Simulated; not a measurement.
We consider fcc Cu, described by PBE (PAW).

Settings: plane-wave cutoff 520 eV, 30×30×30 k mesh, Fermi–Dirac smearing of a width set by the program, no spin polarisation, scalar-relativistic PAW data made under PBE.

Cell (relaxed at this level):

```
CELL_PARAMETERS angstrom
      0.00000     1.81459     1.81459
      1.81459     0.00000     1.81459
      1.81459     1.81459     0.00000
ATOMIC_POSITIONS crystal
  Cu 0.00000 0.00000 0.00000
```

### Question
Give the computed elastic constant C11, Voigt–Reuss–Hill shear modulus (Hill average), elastic constant C44, Young modulus, Poisson ratio and elastic constant C12.

### Answer

- elastic constant C11 = 178 GPa
- Voigt–Reuss–Hill shear modulus (Hill average) = 52.4 GPa
- elastic constant C44 = 80.6 GPa
- Young modulus = 140 GPa
- Poisson ratio = 0.335
- elastic constant C12 = 123 GPa

Measured, for comparison: elastic constant C11 176 GPa, elastic constant C44 81.8 GPa, elastic constant C12 125 GPa (0 K, extrapolated to 0 K; zero-point effects included; as tabulated in Malica and Corso (2021), arXiv:2109.00459). Computed (rounded) less measured: elastic constant C11 +1 %, elastic constant C44 -1 %, elastic constant C12 -2 %.

Elastic constants are with the ions relaxed.

Cost on a shared machine: roughly 4 core-minutes.
